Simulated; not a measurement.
**The cluster CuBr₂ (doublet): a spread of methods and bases**

How do the results and run time of the cluster CuBr₂ (doublet) respond when the settings are drawn wide?

Program: an electronic-structure code, Gaussian basis. Level of theory: the settings change from run to run. These are calculated values, not measurements.

1 further run of the same task is left out (it didn't finish). Runs told in other sessions of the task aren't counted.

### 1 The geometry

An earlier PBE-D4 in a triple-zeta def2 set relaxation fixed the geometry.

3 atoms, charge 0, spin multiplicity 2.

Atoms are counted from 1 here; the program's logs count them from 0.

Bond lengths: Cu1–Br2 2.220 Å, Cu1–Br3 2.220 Å. Angles: Br2–Cu1–Br3 179.3°.

### 2 SVWN5/6-31G*

This run has atoms shaken by 0.03 Å.

Input file in.yaml:

```yaml
crystal:
  periodic: [false, false, false]
  atoms:
    - {symbol: Cu, position_ang: [-0.021045, 0.021464, 0.009899]}
    - {symbol: Br, position_ang: [-1.229933, 1.243502, -1.364191]}
    - {symbol: Br, position_ang: [1.278063, -1.210330, 1.342585]}
basis:
  gaussian: {orbitals: "6-31G*"}
magnetization: {spin_polarized: true, initial_magnetization: 1}
hamiltonian: {xc: {name: SVWN5}}
scf: {omitted_lower_state_checks: [starts]}
output: {forces: true}
```

Command:

```console
> dft run in.yaml --threads 4 --pin off --events-out ev --progress --plain --max-ram 3916MiB
```

Log:

```text
Functional definition: SVWN5
  name "SVWN5"
  cite "Dirac, Proc. Camb. Phil. Soc. 26, 376 (1930) doi:10.1017/S0305004100016108"
  cite "Slater, Phys. Rev. 81, 385 (1951) doi:10.1103/PhysRev.81.385"
  cite "Vosko, Wilk & Nusair, Can. J. Phys. 58, 1200 (1980) doi:10.1139/p80-159"
  exchange = slater_x
  correlation = vwn5_c
these checks for a lower state are left out or cut short: starts
1070 factors; their error is unknown
mean field evaluation 1: about -184442.8937 eV, gradient 1.2e1 eV
mean field evaluation 2: about -184437.7463 eV, gradient 4.0e1 eV
mean field evaluation 4: about -184443.4328 eV, gradient 3.9e0 eV
mean field evaluation 8: about -184443.4839 eV, gradient 1.9e0 eV
mean field evaluation 16: about -184443.4930 eV, gradient 3.5e-2 eV
mean field evaluation 32: about -184443.4764 eV, gradient 5.5e-3 eV
mean field -184443.47628852 eV, -6778.1727333246 hartree, gradient 4.5e-10 eV, S^2 0.750766; 0 other end points of the search recorded, 0 dependent functions left out
the calculation of the forces begins
reference -184443.47632008 eV, -6778.1727344843 hartree; 50, 49 occupied and 56, 57 virtual orbitals, 1070 factors
Total energy: -184443.47632008 eV, -6778.1727344843 hartree
Atom 0 at    -0.021045     0.021464     0.009899 Å, force     0.209094    -0.153023     0.134544 eV/Å
Atom 1 at    -1.229933     1.243502    -1.364191 Å, force     0.646648    -0.656115     0.739316 eV/Å
Atom 2 at     1.278063    -1.210330     1.342585 Å, force    -0.855743     0.809138    -0.873860 eV/Å
Dipole moment:    -0.025097     0.008757     0.000837 e Å
Checks for a lower state left out: starts
```

Run time: 5.5 s. Hardware: 4 threads of Arm Neoverse V2, shared host.

Largest force 1.467 eV/Å, dipole 0.13 D, ⟨S²⟩ 0.751.

### 3 BHLYP/6-31G

Set apart from the defaults: restricted open-shell orbitals, atoms shaken by 0.08 Å, density fitting with def2-universal-jkfit, D4 dispersion, the search for lower states set to off.

Input file in.yaml:

```yaml
crystal:
  periodic: [false, false, false]
  atoms:
    - {symbol: Cu, position_ang: [0.120556, 0.058241, -0.065089]}
    - {symbol: Br, position_ang: [-1.241766, 1.351206, -1.286110]}
    - {symbol: Br, position_ang: [1.104674, -1.200045, 1.348505]}
basis:
  gaussian: {orbitals: 6-31G, fitting: {mean_field: def2-universal-jkfit}}
magnetization: {spin_polarized: false, initial_magnetization: 1}
hamiltonian: {xc: {name: BHLYP}, dispersion: d4}
scf: {lower_state_search: off}
output: {forces: true}
```

The command is unchanged.

Log:

```text
Functional definition: BHLYP
  name "BHLYP"
  cite "Becke, J. Chem. Phys. 98, 1372 (1993) doi:10.1063/1.464304"
  cite "Becke, Phys. Rev. A 38, 3098 (1988) doi:10.1103/PhysRevA.38.3098"
  cite "Lee, Yang & Parr, Phys. Rev. B 37, 785 (1988) doi:10.1103/PhysRevB.37.785"
  parameter a = 0.5
  exchange = (1 - a)*b88_x + a*exact_x
  correlation = lyp_c
these checks for a lower state are left out or cut short: stability, starts, cluster_reference, orbital_swaps, neighbouring_geometries, increment
796 factors; integrals over basis functions are off by at most 1.7e-3 eV
mean field evaluation 1: about -184701.2602 eV, gradient 4.5e1 eV
mean field evaluation 2: about -184701.2588 eV, gradient 4.5e1 eV
mean field evaluation 4: about -184704.4797 eV, gradient 6.9e0 eV
mean field evaluation 8: about -184696.0961 eV, gradient 7.3e1 eV
mean field evaluation 16: about -184705.4107 eV, gradient 7.5e-3 eV
mean field -184705.41073950 eV, -6787.7986468527 hartree, gradient 2.0e-6 eV, S^2 0.750000; 0 other end points of the search recorded, 0 dependent functions left out
the calculation of the forces begins
reference -184705.41088658 eV, -6787.7986522576 hartree; 50, 49 occupied and 37, 38 virtual orbitals, 796 factors
Total energy: -184705.55596890 eV, -6787.8039839344 hartree
Atom 0 at     0.120556     0.058241    -0.065089 Å, force    -0.831868     1.019687    -1.122884 eV/Å
Atom 1 at    -1.241766     1.351206    -1.286110 Å, force    -0.106175     0.133869    -0.149419 eV/Å
Atom 2 at     1.104674    -1.200045     1.348505 Å, force     0.938043    -1.153556     1.272304 eV/Å
Dipole moment:     0.176055    -0.050033    -0.034091 e Å
Checks for a lower state left out: stability, starts, cluster_reference, orbital_swaps, neighbouring_geometries, increment
```

Wall time 2.3 s (4 threads of Arm Neoverse V2, shared host).

Largest force 1.957 eV/Å, dipole 0.89 D.

### 4 BLYP/def2-mTZVP

This run has atoms shaken by 0.15 Å, D4 dispersion.

Input file in.yaml:

```yaml
crystal:
  periodic: [false, false, false]
  atoms:
    - {symbol: Cu, position_ang: [-0.120006, -0.199131, 0.234046]}
    - {symbol: Br, position_ang: [-1.428443, 1.474292, -1.492812]}
    - {symbol: Br, position_ang: [1.084966, -1.072887, 1.575314]}
basis:
  gaussian: {orbitals: def2-mTZVP}
magnetization: {spin_polarized: true, initial_magnetization: 1}
hamiltonian: {xc: {name: BLYP}, dispersion: d4}
```

Same command.

Log:

```text
Functional definition: BLYP
  name "BLYP"
  cite "Becke, Phys. Rev. A 38, 3098 (1988) doi:10.1103/PhysRevA.38.3098"
  cite "Lee, Yang & Parr, Phys. Rev. B 37, 785 (1988) doi:10.1103/PhysRevB.37.785"
  parameter beta = 0.0042
  parameter a = 0.04918
  parameter b = 0.132
  parameter c = 0.2533
  parameter d = 0.349
  exchange = b88_x(beta = beta)
  correlation = lyp_c(a = a, b = b, c = c, d = d)
1111 factors; their error is unknown
mean field evaluation 1: about -184737.4633 eV, gradient 2.6e1 eV
mean field evaluation 2: about -184692.4905 eV, gradient 1.6e2 eV
mean field evaluation 4: about -184735.7725 eV, gradient 2.9e1 eV
mean field evaluation 8: about -184738.7900 eV, gradient 2.0e0 eV
mean field evaluation 16: about -184738.7493 eV, gradient 5.5e-2 eV
mean field evaluation 32: about -184738.7559 eV, gradient 2.4e-5 eV
mean field evaluation 64: about -184738.7440 eV, gradient 8.5e-2 eV
mean field evaluation 96: about -184738.3439 eV, gradient 4.9e-1 eV
mean field evaluation 128: about -184738.7328 eV, gradient 1.7e0 eV
mean field -184738.75586728 eV, -6789.0240576963 hartree, gradient 2.6e-6 eV, S^2 0.751111; 16 other end points of the search recorded, 0 dependent functions left out
reference -184738.75617894 eV, -6789.0240691498 hartree; 50, 49 occupied and 55, 56 virtual orbitals, 1111 factors
Total energy: -184738.91771898 eV, -6789.0300056366 hartree
```

Run time: 18 s. Hardware: 4 threads of Arm Neoverse V2, shared host.

⟨S²⟩ 0.751.

### 5 All runs side by side

| level | charge | multiplicity | geometry | functions | energy (eV) | time |
| --- | --- | --- | --- | --- | --- | --- |
| SVWN5/6-31G* | 0 | 2 | shaken | 106 | -184443.476 | 5.5 s |
| BHLYP/6-31G | 0 | 2 | shaken | 87 | -184705.556 | 2.3 s |
| BLYP/def2-mTZVP | 0 | 2 | shaken | 105 | -184738.918 | 18 s |

### 6 Outcome

| quantity | value |
| --- | --- |
| runs | 3 |
| quickest | BHLYP/6-31G, 2.3 s |
| slowest | BLYP/def2-mTZVP, 18 s |

What this shows: The runs differ in state or geometry as well as level, so their energies can't be set against each other. BLYP/def2-mTZVP took 8 times as long as BHLYP/6-31G. The jobs differ in tasks and options as well as level.
